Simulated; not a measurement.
System: zinc-blende CuCl. Method: r²SCAN (plane waves, PAW).

Settings: plane-wave cutoff 560 eV, 12×12×12 k mesh, Fermi–Dirac smearing 0.01 eV, no spin polarisation, scalar-relativistic PAW data made under PBE.

The direct gap at Γ against volume; x = 100 ln(V/19.220 Å³). One gap is withheld.

```
V (Å³/atom)      x  gap (eV)
-----------  -----  --------
18.067       -6.19         ?
18.452       -4.08     1.063
18.836       -2.02     1.015
19.220        0.00     0.971
19.605        1.98     0.929
19.989        3.92     0.890
20.374        5.83     0.854
```

**Question.** Fit a straight line to the rows shown, give the volume deformation potential and predict the withheld gap.

**Answer.** Means of the 6 rows: x̄ = 0.938, ȳ = 0.9537 eV. Σ(x − x̄)(y − ȳ) = -1.4494 and Σ(x − x̄)² = 68.720, so the slope is -0.0211 eV per unit of x, and dE_g/d ln V = -2.1 eV. At x = -6.19: 0.9537 + (-0.0211) × (-6.19 − (0.938)) = 1.104 eV. The run gives 1.113 eV, 0.009 eV above the line, as the curve bends the same way over all rows.

Measured, for comparison: band gap 3.39 eV (2 K, no zero-point or thermal correction; as tabulated in arXiv:1206.3780). Computed less measured: band gap -2.42 eV.
